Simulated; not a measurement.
# AlC₂ (quartet): B3LYP, wB97M-V, B2PLYP, PBE-QIDH over vertical spin and charge gaps and displaced geometries, cc-pVDZ, part 2 of 3

Gaussian basis; cc-pVDZ, all electrons in the functionals, frozen cores in the correlation of double hybrids and RPA. The steps go on from the part before.

**10. wB97M-V, charge 0, doublet**

File in.yaml:

```yaml
crystal:
  periodic: [false, false, false]
  atoms:
    - {symbol: C, position_ang: [0.000000, 0.000000, 1.931400]}
    - {symbol: Al, position_ang: [0.000000, 0.000000, 0.000000]}
    - {symbol: C, position_ang: [0.000000, 0.000000, -1.931400]}
basis:
  gaussian: {orbitals: cc-pVDZ}
magnetization: {spin_polarized: true, initial_magnetization: 1}
hamiltonian: {xc: {name: wB97M-V}}
output: {forces: true, orbitals: {seedname: orbitals}}
```

On the command line:

```sh
$ dft run in.yaml --threads 1 --pin off --events-out ev --progress --plain --max-ram 2393MiB
```

Output:

```text
Functional definition: wB97M-V
  name "wB97M-V"
  cite "Mardirossian & Head-Gordon, J. Chem. Phys. 144, 214110 (2016) doi:10.1063/1.4952647"
  cite "Becke, J. Chem. Phys. 107, 8554 (1997) doi:10.1063/1.475007"
  cite "Vydrov & Van Voorhis, J. Chem. Phys. 133, 244103 (2010) doi:10.1063/1.3521275"
  # Of w^i u^j: cxij and so on, Table III.
  parameter omega = 0.3/bohr
  parameter cx = 0.15
  parameter cx01 = 1.007
  parameter cx10 = 0.259
  parameter css00 = 0.443
  parameter css04 = -1.437
  parameter css10 = -4.535
  parameter css20 = -3.390
  parameter css43 = 4.278
  parameter cos00 = 1.000
  parameter cos10 = 1.358
  parameter cos20 = 2.924
  parameter cos21 = -8.812
  parameter cos60 = -1.390
  parameter cos61 = 9.142
  parameter b = 6.0
  parameter c = 0.01
  gx(w, u) = 1 - cx + cx01*u + cx10*w
  gss(w, u) = css00 + css04*u^4 + css10*w + css20*w^2 + css43*w^4*u^3
  gos(w, u) = cos00 + cos10*w + (cos20 + cos21*u)*w^2 + (cos60 + cos61*u)*w^6
  exchange = spin_sum(e_x_unif_sr(omega)*gx(b97_w, b97_u_x)) + cx*exact_x_sr(omega) + exact_x_lr(omega)
  correlation = spin_sum(e_c_pw_mod_same_spin*gss(b97_w, b97_u_same))
      + integral(e_c_pw_mod_opposite_spin*gos(b97_w_opposite, b97_u_opposite)) + vv10(b, c)
448 factors; integrals over basis functions are off by at most 5.6e-4 eV
143 factors; integrals over basis functions are off by at most 2.5e-5 eV
mean field evaluation 1: about -8655.1825 eV, gradient 1.1e1 eV
mean field evaluation 2: about -8655.9440 eV, gradient 8.7e0 eV
mean field evaluation 4: about -8656.5435 eV, gradient 4.5e-1 eV
mean field evaluation 8: about -8656.5729 eV, gradient 1.7e-2 eV
mean field evaluation 16: about -8656.5729 eV, gradient 7.1e-5 eV
mean field evaluation 32: about -8658.2515 eV, gradient 1.3e0 eV
mean field evaluation 64: about -8657.6127 eV, gradient 5.2e-5 eV
mean field evaluation 96: about -8658.8362 eV, gradient 1.4e-3 eV
mean field -8658.83618303 eV, -318.2063605564 hartree, gradient 3.4e-5 eV, S^2 2.660726; 8 other end points of the search recorded, 0 dependent functions left out
the calculation of the forces begins
reference -8658.83622035 eV, -318.2063619277 hartree; 13, 12 occupied and 33, 34 virtual orbitals, 448 factors
WARN: the results are in doubt because the forces break the atoms' symmetry
Total energy: -8658.83622035 eV, -318.2063619277 hartree
Atom 0 at     0.000000     0.000000     1.931400 Å, force    -0.000000    -0.000000     0.027739 eV/Å
Atom 1 at     0.000000     0.000000     0.000000 Å, force    -0.000000     0.000000     0.019487 eV/Å
Atom 2 at     0.000000     0.000000    -1.931400 Å, force     0.000000    -0.000000    -0.047226 eV/Å
Dipole moment:     0.000000    -0.000000     0.397488 e Å
In doubt: the forces break the atoms' symmetry
```

Run time: 30 s. Hardware: 1 thread of Arm Neoverse V2, shared host.

From the report: ⟨S²⟩ of the determinant 2.661 (pure doublet: 0.75). The determinant of wB97M-V (⟨S²⟩ 2.66) is far from a pure spin state, so its energy mixes those of several spin states; that is harmless only where they are near-degenerate. Mind the lines of doubt at the end of the log.

From charge 0, quartet: -10.1 kcal/mol.

**11. wB97M-V, charge 0, sextet**

in.yaml: that of step 10 with these lines changed.

```diff
@@ -8,4 +8,4 @@
   gaussian: {orbitals: cc-pVDZ}
-magnetization: {spin_polarized: true, initial_magnetization: 1}
+magnetization: {spin_polarized: true, initial_magnetization: 5}
 hamiltonian: {xc: {name: wB97M-V}}
-output: {forces: true, orbitals: {seedname: orbitals}}
+output: {orbitals: {seedname: orbitals}}
```

Same command.

Output, cut to the lines that bear on the results:

```text
Functional definition: wB97M-V
  name "wB97M-V"
  cite "Mardirossian & Head-Gordon, J. Chem. Phys. 144, 214110 (2016) doi:10.1063/1.4952647"
  cite "Becke, J. Chem. Phys. 107, 8554 (1997) doi:10.1063/1.475007"
  cite "Vydrov & Van Voorhis, J. Chem. Phys. 133, 244103 (2010) doi:10.1063/1.3521275"
  # Of w^i u^j: cxij and so on, Table III.
[...]
  gx(w, u) = 1 - cx + cx01*u + cx10*w
[...]
448 factors; integrals over basis functions are off by at most 5.6e-4 eV
143 factors; integrals over basis functions are off by at most 2.5e-5 eV
[...]
mean field -8659.05964397 eV, -318.2145725945 hartree, gradient 7.1e-6 eV, S^2 8.839318; 1 other end points of the search recorded, 0 dependent functions left out
reference -8659.05967973 eV, -318.2145739087 hartree; 15, 10 occupied and 31, 36 virtual orbitals, 448 factors
Total energy: -8659.05967973 eV, -318.2145739087 hartree
```

Run time: 4.5 s. Hardware: 1 thread of Arm Neoverse V2, shared host.

From the report: ⟨S²⟩ of the determinant 8.839 (pure sextet: 8.75).

From charge 0, quartet: -15.2 kcal/mol.

**12. wB97M-V, charge 1, triplet**

in.yaml: that of step 11 with these lines changed.

```diff
@@ -8,4 +8,5 @@
   gaussian: {orbitals: cc-pVDZ}
-magnetization: {spin_polarized: true, initial_magnetization: 5}
+total_charge: 1
+magnetization: {spin_polarized: true, initial_magnetization: 2}
 hamiltonian: {xc: {name: wB97M-V}}
-output: {orbitals: {seedname: orbitals}}
+output: {forces: true, orbitals: {seedname: orbitals}}
```

Same command.

Output:

```text
Functional definition: wB97M-V
  name "wB97M-V"
  cite "Mardirossian & Head-Gordon, J. Chem. Phys. 144, 214110 (2016) doi:10.1063/1.4952647"
  cite "Becke, J. Chem. Phys. 107, 8554 (1997) doi:10.1063/1.475007"
  cite "Vydrov & Van Voorhis, J. Chem. Phys. 133, 244103 (2010) doi:10.1063/1.3521275"
  # Of w^i u^j: cxij and so on, Table III.
  parameter omega = 0.3/bohr
  parameter cx = 0.15
  parameter cx01 = 1.007
  parameter cx10 = 0.259
  parameter css00 = 0.443
  parameter css04 = -1.437
  parameter css10 = -4.535
  parameter css20 = -3.390
  parameter css43 = 4.278
  parameter cos00 = 1.000
  parameter cos10 = 1.358
  parameter cos20 = 2.924
  parameter cos21 = -8.812
  parameter cos60 = -1.390
  parameter cos61 = 9.142
  parameter b = 6.0
  parameter c = 0.01
  gx(w, u) = 1 - cx + cx01*u + cx10*w
  gss(w, u) = css00 + css04*u^4 + css10*w + css20*w^2 + css43*w^4*u^3
  gos(w, u) = cos00 + cos10*w + (cos20 + cos21*u)*w^2 + (cos60 + cos61*u)*w^6
  exchange = spin_sum(e_x_unif_sr(omega)*gx(b97_w, b97_u_x)) + cx*exact_x_sr(omega) + exact_x_lr(omega)
  correlation = spin_sum(e_c_pw_mod_same_spin*gss(b97_w, b97_u_same))
      + integral(e_c_pw_mod_opposite_spin*gos(b97_w_opposite, b97_u_opposite)) + vv10(b, c)
448 factors; integrals over basis functions are off by at most 5.6e-4 eV
143 factors; integrals over basis functions are off by at most 2.5e-5 eV
mean field evaluation 1: about -8646.5479 eV, gradient 1.4e1 eV
mean field evaluation 2: about -8647.7346 eV, gradient 8.7e0 eV
mean field evaluation 4: about -8648.3023 eV, gradient 4.7e-1 eV
mean field evaluation 8: about -8648.3358 eV, gradient 1.3e-2 eV
mean field evaluation 16: about -8648.3358 eV, gradient 8.1e-5 eV
mean field evaluation 32: about -8649.3993 eV, gradient 3.6e-2 eV
mean field evaluation 64: about -8649.3901 eV, gradient 2.8e-1 eV
mean field evaluation 96: about -8649.9299 eV, gradient 2.2e-2 eV
mean field evaluation 128: about -8646.5479 eV, gradient 1.4e1 eV
mean field -8649.92990824 eV, -317.8790609948 hartree, gradient 2.9e-6 eV, S^2 3.173952; 10 other end points of the search recorded, 0 dependent functions left out
the calculation of the forces begins
reference -8649.92994484 eV, -317.8790623398 hartree; 13, 11 occupied and 33, 35 virtual orbitals, 448 factors
WARN: the results are in doubt because the forces break the atoms' symmetry
Total energy: -8649.92994484 eV, -317.8790623398 hartree
Atom 0 at     0.000000     0.000000     1.931400 Å, force    -0.000000     0.014061     1.805824 eV/Å
Atom 1 at     0.000000     0.000000     0.000000 Å, force    -0.000000    -0.028123    -2.771049 eV/Å
Atom 2 at     0.000000     0.000000    -1.931400 Å, force     0.000000     0.014061     0.965225 eV/Å
Dipole moment:     0.000000    -0.015970     0.063472 e Å
In doubt: the forces break the atoms' symmetry
```

Run time: 37 s. Hardware: 1 thread of Arm Neoverse V2, shared host.

From the report: ⟨S²⟩ of the determinant 3.174 (pure triplet: 2.00). The determinant of wB97M-V (⟨S²⟩ 3.17) is far from a pure spin state, so its energy mixes those of several spin states; that is harmless only where they are near-degenerate. The program marks this result as in doubt; its last lines say why.

From charge 0, quartet: +195.3 kcal/mol.

**13. wB97M-V, charge 1, quintet**

in.yaml: that of step 12 with these lines changed.

```diff
@@ -9,4 +9,4 @@
 total_charge: 1
-magnetization: {spin_polarized: true, initial_magnetization: 2}
+magnetization: {spin_polarized: true, initial_magnetization: 4}
 hamiltonian: {xc: {name: wB97M-V}}
-output: {forces: true, orbitals: {seedname: orbitals}}
+output: {orbitals: {seedname: orbitals}}
```

The command is unchanged.

Output, cut to the lines that bear on the results:

```text
Functional definition: wB97M-V
  name "wB97M-V"
  cite "Mardirossian & Head-Gordon, J. Chem. Phys. 144, 214110 (2016) doi:10.1063/1.4952647"
  cite "Becke, J. Chem. Phys. 107, 8554 (1997) doi:10.1063/1.475007"
  cite "Vydrov & Van Voorhis, J. Chem. Phys. 133, 244103 (2010) doi:10.1063/1.3521275"
  # Of w^i u^j: cxij and so on, Table III.
[...]
  gx(w, u) = 1 - cx + cx01*u + cx10*w
[...]
448 factors; integrals over basis functions are off by at most 5.6e-4 eV
143 factors; integrals over basis functions are off by at most 2.5e-5 eV
[...]
mean field -8649.94906330 eV, -317.8797649302 hartree, gradient 5.4e-6 eV, S^2 6.137178; 5 other end points of the search recorded, 0 dependent functions left out
reference -8649.94909932 eV, -317.8797662538 hartree; 14, 10 occupied and 32, 36 virtual orbitals, 448 factors
Total energy: -8649.94909932 eV, -317.8797662538 hartree
```

Wall time 18 s (1 thread of Arm Neoverse V2, shared host).

From the report: ⟨S²⟩ of the determinant 6.137 (pure quintet: 6.00).

From charge 0, quartet: +194.9 kcal/mol.

**14. wB97M-V, displaced geometry v2**

File in.yaml:

```yaml
crystal:
  periodic: [false, false, false]
  atoms:
    - {symbol: C, position_ang: [0.084376, 0.005225, 1.926398]}
    - {symbol: Al, position_ang: [-0.080498, 0.013599, 0.006591]}
    - {symbol: C, position_ang: [-0.003878, -0.018825, -1.932989]}
basis:
  gaussian: {orbitals: cc-pVDZ}
magnetization: {spin_polarized: true, initial_magnetization: 3}
hamiltonian: {xc: {name: wB97M-V}}
output: {orbitals: {seedname: orbitals}}
```

The command is unchanged.

Output, cut to the lines that bear on the results:

```text
Functional definition: wB97M-V
  name "wB97M-V"
  cite "Mardirossian & Head-Gordon, J. Chem. Phys. 144, 214110 (2016) doi:10.1063/1.4952647"
  cite "Becke, J. Chem. Phys. 107, 8554 (1997) doi:10.1063/1.475007"
  cite "Vydrov & Van Voorhis, J. Chem. Phys. 133, 244103 (2010) doi:10.1063/1.3521275"
  # Of w^i u^j: cxij and so on, Table III.
[...]
  gx(w, u) = 1 - cx + cx01*u + cx10*w
[...]
448 factors; integrals over basis functions are off by at most 5.5e-4 eV
143 factors; integrals over basis functions are off by at most 2.5e-5 eV
[...]
mean field -8658.39940176 eV, -318.1903091409 hartree, gradient 5.7e-6 eV, S^2 4.730573; 15 other end points of the search recorded, 0 dependent functions left out
reference -8658.39943833 eV, -318.1903104848 hartree; 14, 11 occupied and 32, 35 virtual orbitals, 448 factors
Total energy: -8658.39943833 eV, -318.1903104848 hartree
```

Wall time 1.8 min (1 thread of Arm Neoverse V2, shared host).

From the report: ⟨S²⟩ of the determinant 4.731 (pure quartet: 3.75). The determinant of wB97M-V (⟨S²⟩ 4.73) is far from a pure spin state, so its energy mixes those of several spin states; that is harmless only where they are near-degenerate.

From charge 0, quartet: 0.0 kcal/mol.

**15. B2PLYP, charge 0, quartet**

File in.yaml:

```yaml
crystal:
  periodic: [false, false, false]
  atoms:
    - {symbol: C, position_ang: [0.000000, 0.000000, 1.931400]}
    - {symbol: Al, position_ang: [0.000000, 0.000000, 0.000000]}
    - {symbol: C, position_ang: [0.000000, 0.000000, -1.931400]}
basis:
  gaussian: {orbitals: cc-pVDZ}
magnetization: {spin_polarized: true, initial_magnetization: 3}
hamiltonian: {xc: {name: B2PLYP}}
correlation: {electrons: outside_noble_gas}
```

Same command.

Output, cut to the lines that bear on the results:

```text
Functional definition: B2PLYP
  name "B2PLYP"
  cite "Grimme, J. Chem. Phys. 124, 034108 (2006) doi:10.1063/1.2148954"
  cite "Becke, Phys. Rev. A 38, 3098 (1988) doi:10.1103/PhysRevA.38.3098"
  cite "Lee, Yang & Parr, Phys. Rev. B 37, 785 (1988) doi:10.1103/PhysRevB.37.785"
[...]
448 factors; integrals over basis functions are off by at most 5.6e-4 eV
[...]
mean field -8652.42243344 eV, -317.9706596063 hartree, gradient 1.0e-6 eV, S^2 4.806526; 12 other end points of the search recorded, 0 dependent functions left out
7 core orbitals not correlated: weight in the atoms' cores, before any rotation towards them, 1.000 or more for the frozen orbitals, at most 0.000 for the correlated occupied ones
reference -8652.42255572 eV, -317.9706641002 hartree; 7, 4 occupied and 32, 35 virtual orbitals, 448 factors
second order -7.01153783 eV of doubles, -0.00000000 eV of singles
Total energy: -8654.31567094 eV, -318.0402348011 hartree
```

It took 7.5 s on 1 thread of Arm Neoverse V2, shared host.

From the report: ⟨S²⟩ of the determinant 4.807 (pure quartet: 3.75). The determinant of B2PLYP (⟨S²⟩ 4.81) is far from a pure spin state, so its energy mixes those of several spin states; that is harmless only where they are near-degenerate.

**16. B2PLYP, charge 0, doublet**

in.yaml: that of step 15 with these lines changed.

```diff
@@ -8,3 +8,3 @@
   gaussian: {orbitals: cc-pVDZ}
-magnetization: {spin_polarized: true, initial_magnetization: 3}
+magnetization: {spin_polarized: true, initial_magnetization: 1}
 hamiltonian: {xc: {name: B2PLYP}}
```

Launched as before.

Output, cut to the lines that bear on the results:

```text
Functional definition: B2PLYP
  name "B2PLYP"
  cite "Grimme, J. Chem. Phys. 124, 034108 (2006) doi:10.1063/1.2148954"
  cite "Becke, Phys. Rev. A 38, 3098 (1988) doi:10.1103/PhysRevA.38.3098"
  cite "Lee, Yang & Parr, Phys. Rev. B 37, 785 (1988) doi:10.1103/PhysRevB.37.785"
[...]
448 factors; integrals over basis functions are off by at most 5.6e-4 eV
[...]
mean field -8652.72582953 eV, -317.9818092069 hartree, gradient 1.9e-6 eV, S^2 2.757162; 9 other end points of the search recorded, 0 dependent functions left out
7 core orbitals not correlated: weight in the atoms' cores, before any rotation towards them, 1.000 or more for the frozen orbitals, at most 0.000 for the correlated occupied ones
reference -8652.72595425 eV, -317.9818137905 hartree; 6, 5 occupied and 33, 34 virtual orbitals, 448 factors
second order -7.06457319 eV of doubles, -0.00000000 eV of singles
Total energy: -8654.63338901 eV, -318.0519107251 hartree
```

It took 6 s on 1 thread of Arm Neoverse V2, shared host.

From the report: ⟨S²⟩ of the determinant 2.757 (pure doublet: 0.75). The determinant of B2PLYP (⟨S²⟩ 2.76) is far from a pure spin state, so its energy mixes those of several spin states; that is harmless only where they are near-degenerate.

From charge 0, quartet: -7.3 kcal/mol.

**17. B2PLYP, charge 0, sextet**

in.yaml: that of step 16 with these lines changed.

```diff
@@ -8,3 +8,3 @@
   gaussian: {orbitals: cc-pVDZ}
-magnetization: {spin_polarized: true, initial_magnetization: 1}
+magnetization: {spin_polarized: true, initial_magnetization: 5}
 hamiltonian: {xc: {name: B2PLYP}}
```

Launched as before.

Output, cut to the lines that bear on the results:

```text
Functional definition: B2PLYP
  name "B2PLYP"
  cite "Grimme, J. Chem. Phys. 124, 034108 (2006) doi:10.1063/1.2148954"
  cite "Becke, Phys. Rev. A 38, 3098 (1988) doi:10.1103/PhysRevA.38.3098"
  cite "Lee, Yang & Parr, Phys. Rev. B 37, 785 (1988) doi:10.1103/PhysRevB.37.785"
[...]
448 factors; integrals over basis functions are off by at most 5.6e-4 eV
[...]
mean field -8652.87435554 eV, -317.9872674371 hartree, gradient 4.1e-6 eV, S^2 8.862906; 4 other end points of the search recorded, 0 dependent functions left out
7 core orbitals not correlated: weight in the atoms' cores, before any rotation towards them, 1.000 or more for the frozen orbitals, at most 0.000 for the correlated occupied ones
reference -8652.87447584 eV, -317.9872718583 hartree; 8, 3 occupied and 31, 36 virtual orbitals, 448 factors
second order -6.89245604 eV of doubles, -0.00000000 eV of singles
Total energy: -8654.73543897 eV, -318.0556609919 hartree
```

Wall time 1.9 s (1 thread of Arm Neoverse V2, shared host).

From the report: ⟨S²⟩ of the determinant 8.863 (pure sextet: 8.75).

From charge 0, quartet: -9.7 kcal/mol.

(Part 2 of 3 ends here.)
